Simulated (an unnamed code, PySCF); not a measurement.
# How well does each level of theory give the bulk modulus B0 of rock-salt LiF?

Reference value: 76.3 GPa (measured, 0 K value with the zero-point phonon effect removed; as tabulated in Mejia-Rodriguez and Trickey (2018), arXiv:1807.09216).

Problem. Which of these levels comes closest to the reference?
A. LDA (unnamed code)
B. Hartree–Fock (unnamed code)
C. PBE (unnamed code)
D. CCSD(T) (PySCF)

Solution. B, Hartree–Fock (unnamed code)

```json
[
 {"level (code)": "LDA (unnamed code)", "value (GPa)": "86.8", "cell (Å³/atom)": "7.47", "error (%)": "+13.8"},
 {"level (code)": "PBE (unnamed code)", "value (GPa)": "67.1", "cell (Å³/atom)": "8.41", "error (%)": "-12.1"},
 {"level (code)": "Hartree–Fock (unnamed code)", "value (GPa)": "77.7", "cell (Å³/atom)": "7.97", "error (%)": "+1.8"},
 {"level (code)": "CCSD(T) (PySCF)", "value (GPa)": "71.7 ± 3", "cell (Å³/atom)": "8.08", "error (%)": "-6.0"}
]
```

Once the reference is moved by up to 1.7 % (a margin picked here for doubts on the reference and the settings) and values within 1.7 % count as equal, the nearest can be Hartree–Fock (+1.8 %) or CCSD(T) (-6.0 %). By the same margin the farthest can be LDA (+13.8 %) or PBE (-12.1 %). Within 10 %: Hartree–Fock, CCSD(T).

A ± on a computed value is a rough bar: the spread of its extrapolation, a floor set from checks against published values, or a statistical error. Each level is taken at its own relaxed cell. Cutoffs and k meshes differ between the levels. The CCSD(T) value leaves the Li 1s shell out of the correlation, so its miss isn't that of the level alone. The unnamed code's density-functional and Hartree–Fock values are scalar-relativistic unless marked +SOC, with PAW data made under PBE.

Differences are worked out from the printed values.
